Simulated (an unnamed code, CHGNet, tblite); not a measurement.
**Rock-salt RbCl, enthalpy of formation**

Reference value: -2.26 eV/atom (measured, 298 K, no zero-point or thermal correction; as tabulated in Zhang et al. (2018), doi:10.1038/s41524-018-0065-z).

Problem. What do IPEA1-xTB, CHGNet 0.3.0, LDA, PBE, HSE06 give, and how far is each from the reference?

Solution. 
```tsv
level (code)	value (eV/atom)	difference (eV/atom)
IPEA1-xTB (tblite)	-1.743 ± 0.2	+0.517
CHGNet 0.3.0	-2.238	+0.022
LDA (unnamed code)	-2.117	+0.143
PBE (unnamed code)	-1.986	+0.274
HSE06 (unnamed code)	-2.075	+0.185
```

Leaving aside IPEA1-xTB (doubt noted below), CHGNet 0.3.0 (doubt noted below): Of the ranked levels LDA (+0.143 eV/atom) comes nearest. Among them PBE (+0.274 eV/atom) misses by most. None of the ranked levels lands within 0.1 eV/atom.

The measured value isn't corrected to a static lattice, so vibrations enter the comparison.  A ± on a computed value is a rough bar: the spread of its extrapolation, a floor set from checks against published values, or a statistical error. IPEA1-xTB: this parameter set was refitted to ionisation energies, not structures. IPEA1-xTB: the run uses a supercell at the zone centre in place of a k mesh. CHGNet 0.3.0: a reference is a gas molecule, outside the model's training data. CHGNet 0.3.0: the energies of CHGNet 0.3.0 can hold anion corrections fitted to measured formation enthalpies. HSE06: exact exchange on metals is sensitive to the k mesh and can open a false gap. Each level is taken at its own relaxed cell. The unnamed code's density-functional and Hartree–Fock values are scalar-relativistic unless marked +SOC, with PAW data made under PBE.

Machine-learned potentials (CHGNet 0.3.0) are trained on DFT data: a solid inside that data is no test of them.

Differences are worked out from the printed values.

The unnamed code is an electronic-structure program.
